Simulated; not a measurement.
With PBE in a plane-wave PAW code, Mg2Si in the fluorite or antifluorite type structure (Fm-3m) relaxes to a = 6.365 Å. Si has 8 nearest neighbours from 2.76 Å (cubic); Mg has 4 nearest neighbours from 2.76 Å (tetrahedral). Against the elements it lies at -0.16 eV/atom, with no fitted shifts.

It is gapped at this level: 0.22 eV (indirect). The valence maximum lies at Γ and the conduction minimum at X (3 equivalent valleys). Electrons at the band edge weigh 0.19, 0.19, 0.58 mₑ (principal values).

An equation-of-state fit gives a bulk modulus of 54.1 GPa.

Measured, for comparison: gap (eV) 0.77 [indirect, Γ–X; temperature not stated; as given in Byungki Ryu, Sungjin Park, Eun-Ae Choi et al., Journal of the Korean Physical Society (2019), arXiv:1905.06140] against 0.22; B₀ (GPa) 55.0 [temperature not stated; sources disagree; as given in M. Råsander, M. A. Moram, The Journal of Chemical Physics (2015), arXiv:1505.02379] against 54.1; ΔH_f (eV/atom) -0.27 [room temperature; 298 K; as given in Amanda Wang, Ryan Kingsbury, Matthew McDermott et al., Scientific Reports (2021), doi:10.1038/s41598-021-94550-5] against -0.16. The calculation is for a static lattice.

The PBE relaxation kept the symmetry of its start. The references are the lowest solids computed at this level, not always the standard phases.

Potentials: the later of the program's two PAW sets.
